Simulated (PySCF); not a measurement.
B3LYP has the VWN-RPA correlation part, as in Gaussian. 

Computed with B3LYP-D3(BJ)/def2-TZVP // PBE0-D4/def2-TZVP (PySCF 2.14.0).

```python
import json, numpy as np
from pyscf import gto, dft
from fastk import lowrank_exchange
atoms = """
C     -0.024852     0.353735    -0.000000
O      1.028363    -0.152995    -0.000003
H     -1.003514    -0.200739     0.000004
"""
def scf(charge, spin, dm0=None):
    mol = gto.M(atom=atoms, basis='def2-tzvp', ecp={}, charge=charge, spin=spin, verbose=4, max_memory=5040)
    mf = dft.KS(mol, xc='b3lyp').density_fit(auxbasis="def2-universal-jkfit")
    mf.disp = 'd3bj'
    mf.grids.level = 3
    mf.conv_tol = 1e-8
    mf.max_cycle = 60
    mf.kernel(dm0)
    if not mf.converged:
        mf = mf.newton().run(mf.mo_coeff, mf.mo_occ).undo_soscf()
    return mf
mf = scf(0, 1)
lowrank_exchange(mf)  # same exchange matrices as the stock routine, built faster for response steps
mo, _, stable, _ = mf.stability(return_status=True)
if not stable:
    mf.kernel(mf.make_rdm1(mo, mf.mo_occ))
e, occ = np.ravel(mf.mo_energy), np.ravel(mf.mo_occ)
ev = 27.211386245988
occupied, empty = np.sort(e[occ > 0]) * ev, np.sort(e[occ == 0]) * ev
print("highest occupied levels (eV):", np.round(occupied[-6:], 3))
print("lowest empty levels (eV):", np.round(empty[:6], 3))
res = dict(converged=bool(mf.converged), energy=mf.e_tot, dispersion=float(mf.get_dispersion()) if mf.do_disp() else 0.0, nlc=bool(mf.do_nlc()), nao=mf.mol.nao, cycles=mf.cycles,
           occupied=occupied[-8:].tolist(), empty=empty[:8].tolist(), dipole=mf.dip_moment().tolist(), s2=float(mf.spin_square()[0]),
           mulliken=mf.mulliken_pop(verbose=3)[1].tolist(), meta_lowdin=mf.mulliken_meta(verbose=3)[1].tolist())
res["spin_pop"] = mf.mulliken_spin_pop(verbose=3)[1].tolist()
json.dump(res, open("result.json", "w"))
```

Output (fastk is a local helper that only speeds up exchange builds; the second block of atomic charges is the meta-Löwdin one):

```
nuclear repulsion = 26.6382269069348
number of shells = 26
number of NR pGTOs = 100
number of NR cGTOs = 68
basis = def2-tzvp
ecp = {}

******** <class 'pyscf.df.df_jk.DFUKS'> ********
method = DFUKS
initial guess = minao
damping factor = 0
level_shift factor = 0
DIIS = <class 'pyscf.scf.diis.CDIIS'>
diis_start_cycle = 1
diis_space = 8
diis_damp = 0
SCF conv_tol = 1e-08
SCF conv_tol_grad = None
SCF max_cycles = 60
direct_scf = False
number electrons alpha = 8  beta = 7
XC library pyscf.dft.libxc version 7.1.2
    S. Lehtola, C. Steigemann, M. J. T. Oliveira, and M. A. L. Marques,  SoftwareX 7, 1–5 (2018)
XC functionals = b3lyp
    P. J. Stephens, F. J. Devlin, C. F. Chabalowski, and M. J. Frisch,  J. Phys. Chem. 98, 11623 (1994)
radial grids:
    Treutler-Ahlrichs [JCP 102, 346 (1995); DOI:10.1063/1.469408] (M4) radial grids

becke partition: Becke, JCP 88, 2547 (1988); DOI:10.1063/1.454033
grids dens level: 3
symmetrized grids: False
small_rho_cutoff = 0
tot grids = 38008
******** <class 'pyscf.df.df.DF'> ********
auxbasis = def2-universal-jkfit
Calc dispersion correction with DFTD3.
Parameters: xc=b3lyp, version=d3bj, atm=False
init E= -114.06681408645
  alpha nocc = 8  HOMO = -0.172428344036572  LUMO = -0.0937116744871354
  beta  nocc = 7  HOMO = -0.466841313635054  LUMO = -0.172428344036575

WARN: HOMO -0.172428344036572 >= LUMO -0.172428344036575

cycle= 1 E= -113.817242330872  delta_E= 0.25  |g|= 0.482  |ddm|= 1.14
  alpha nocc = 8  HOMO = -0.152679814470662  LUMO = -0.00292438109223525
  beta  nocc = 7  HOMO = -0.316911592699359  LUMO = -0.0638349292874452
  HOMO = -0.152679814471  LUMO = -0.0638349292874  gap/eV = 2.41759
cycle= 2 E= -113.298148580736  delta_E= 0.519  |g|= 1.24  |ddm|= 1.01
  alpha nocc = 8  HOMO = -0.214749205729117  LUMO = -0.0399751685434637
  beta  nocc = 7  HOMO = -0.396425759518394  LUMO = -0.0869537760818631
  HOMO = -0.214749205729  LUMO = -0.0869537760819  gap/eV = 3.47749
cycle= 3 E= -113.904429123205  delta_E= -0.606  |g|= 0.0402  |ddm|= 0.806
  alpha nocc = 8  HOMO = -0.230294682624539  LUMO = -0.0492816275149224
  beta  nocc = 7  HOMO = -0.406309045038562  LUMO = -0.0943887948673385
  HOMO = -0.230294682625  LUMO = -0.0943887948673  gap/eV = 3.69819
cycle= 4 E= -113.905092183721  delta_E= -0.000663  |g|= 0.0209  |ddm|= 0.0783
  alpha nocc = 8  HOMO = -0.224811789453565  LUMO = -0.042566716221021
  beta  nocc = 7  HOMO = -0.399325716432305  LUMO = -0.0870894735662588
  HOMO = -0.224811789454  LUMO = -0.0870894735663  gap/eV = 3.74762
cycle= 5 E= -113.905302380552  delta_E= -0.00021  |g|= 0.00433  |ddm|= 0.0213
  alpha nocc = 8  HOMO = -0.225616619300148  LUMO = -0.0431817421769445
  beta  nocc = 7  HOMO = -0.400229928222238  LUMO = -0.0872151779557058
  HOMO = -0.2256166193  LUMO = -0.0872151779557  gap/eV = 3.76610
cycle= 6 E= -113.905311008135  delta_E= -8.63e-06  |g|= 0.000621  |ddm|= 0.00663
  alpha nocc = 8  HOMO = -0.225721538641562  LUMO = -0.0431465513878209
  beta  nocc = 7  HOMO = -0.400086497646701  LUMO = -0.0871038857089097
  HOMO = -0.225721538642  LUMO = -0.0871038857089  gap/eV = 3.77198
cycle= 7 E= -113.905311245744  delta_E= -2.38e-07  |g|= 0.000159  |ddm|= 0.00147
  alpha nocc = 8  HOMO = -0.225734442108486  LUMO = -0.0431539607865297
  beta  nocc = 7  HOMO = -0.400062991565591  LUMO = -0.0871060970441171
  HOMO = -0.225734442108  LUMO = -0.0871060970441  gap/eV = 3.77227
cycle= 8 E= -113.905311259341  delta_E= -1.36e-08  |g|= 2.79e-05  |ddm|= 0.000144
  alpha nocc = 8  HOMO = -0.225732635482611  LUMO = -0.0431495003220164
  beta  nocc = 7  HOMO = -0.400057813309761  LUMO = -0.0871033908324179
  HOMO = -0.225732635483  LUMO = -0.0871033908324  gap/eV = 3.77229
cycle= 9 E= -113.905311259839  delta_E= -4.98e-10  |g|= 9.2e-06  |ddm|= 3.12e-05
  alpha nocc = 8  HOMO = -0.225733470537381  LUMO = -0.0431507762110677
  beta  nocc = 7  HOMO = -0.400061147442944  LUMO = -0.0871045197906604
  HOMO = -0.225733470537  LUMO = -0.0871045197907  gap/eV = 3.77229
Extra cycle  E= -113.905311259775  delta_E= 6.35e-11  |g|= 1.79e-05  |ddm|= 1.43e-05
converged SCF energy = -113.905311259775  <S^2> = 0.75339584  2S+1 = 2.003393
uhf_internal: lowest eigs of H = [0.16114698 0.36174535 0.42420965]
<class 'pyscf.df.df_jk.DFUKS'> wavefunction is stable in the internal stability analysis
highest occupied levels (eV): [-13.348 -12.299 -12.176 -11.97  -10.886  -6.143]
lowest empty levels (eV): [-2.37  -1.59  -1.174  1.79   2.098  2.911]
Calc dispersion correction with DFTD3.
Parameters: xc=b3lyp, version=d3bj, atm=False
Dipole moment(X, Y, Z, Debye): -1.58257, -0.30462,  0.00001
 ** Mulliken atomic charges   ( Nelec_alpha | Nelec_beta ) **
charge of  0C =     -0.00730  (     3.28759      2.71971 )
charge of  1O =     -0.11982  (     4.18894      3.93088 )
charge of  2H =      0.12712  (     0.52346      0.34941 )
 ** Mulliken pop alpha/beta on meta-lowdin orthogonal AOs **
 ** Mulliken atomic charges   ( Nelec_alpha | Nelec_beta ) **
charge of  0C =      0.11947  (     3.23970      2.64083 )
charge of  1O =     -0.23651  (     4.25615      3.98037 )
charge of  2H =      0.11704  (     0.50415      0.37880 )
 ** Mulliken Spin Density (per atom)  **
spin density of  0 C =      0.56789
spin density of  1 O =      0.25806
spin density of  2 H =      0.17405
```

Cost: around 6 core-seconds (rough).
